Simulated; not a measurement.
Chalcopyrite AgGaSe₂ was calculated with HISS (PAW).

Run with plane-wave cutoff 460 eV, 6×6×6 k mesh, Fermi–Dirac smearing 0.01 eV, no spin polarisation, scalar-relativistic PAW data made under PBE.

Cell (measured lattice):

AgGaSe$_{2}$ has the tetragonal space group I-42d (No. 122), the chalcopyrite structure, Pearson symbol tI16. Lattice parameters: a = 5.9921 Å, b = 5.9921 Å, c = 10.8830 Å, α = 90.00°, β = 90.00°, γ = 90.00°. Ga on 4b sees 4 Se at 2.388 Å (tetrahedral). Ag on 4a has 4 Se at 2.661 Å (tetrahedral). Se on 8d is surrounded by 2 Ga at 2.388 Å and 2 Ag at 2.661 Å (tetrahedral). (Neighbours: up to the widest gap in distance over summed covalent radii, below 1.35, at either atom; cation-cation and far metal-metal contacts left out.)
(The calculation used a cell of 8 atoms; values per cell refer to that cell.)

Estimate the band gap that the calculation returns.


- band gap: 2.02 eV (on the SCF k mesh)

Measured, for comparison: band gap 1.83 eV (temperature not stated, not corrected to a static lattice, direct or pseudo-direct at Γ; as tabulated in Ghosh et al. (2024), arXiv:2401.16805).

Note: cell and atoms aren't relaxed at this level (largest force component 0.16 eV/Å, pressure 0.9 GPa).

Spin–orbit coupling is not included.

It cost very roughly 40 core-minutes of CPU time.
